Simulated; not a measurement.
In plane-wave PAW PBEsol, ZnCu₂SnSe₄ in the tetragonal phase (I-4; Pearson symbol tI16) relaxes to a = 5.658 Å, c = 11.317 Å. Zn has 4 nearest neighbours from 2.45 Å (tetrahedral); Cu on 2d has 4 nearest neighbours from 2.38 Å (tetrahedral); Cu on 2a has 4 nearest neighbours from 2.39 Å (tetrahedral); Sn has 4 nearest neighbours from 2.59 Å (tetrahedral). Against the elements it lies at -0.36 eV/atom, with no fitted shifts.

Electronic character: no gap, with almost no states at the Fermi level (zero-gap or semimetallic). HSE06 on the same cell gives 0.75 eV (a hybrid on a coarse mesh can open a false gap in a semimetal). Gap from PBEsol with spin–orbit coupling: none (metallic).

An equation-of-state fit gives a bulk modulus of 66.2 GPa.

Measured, for comparison: c (Å) 11.360 [temperature not stated; as given in Sergiy Zamulko, Kristian Berland, Clas Persson, physica status solidi (a) (2018), arXiv:1806.03524] against 11.317. The calculation is for a static lattice.

The cell was relaxed with PBEsol under the symmetry of its start. No spin polarisation was allowed. The references are the lowest solids computed at this level, not always the standard phases. Spin–orbit coupling is left out wherever it is not named.

Potentials: the later of the program's two PAW sets.
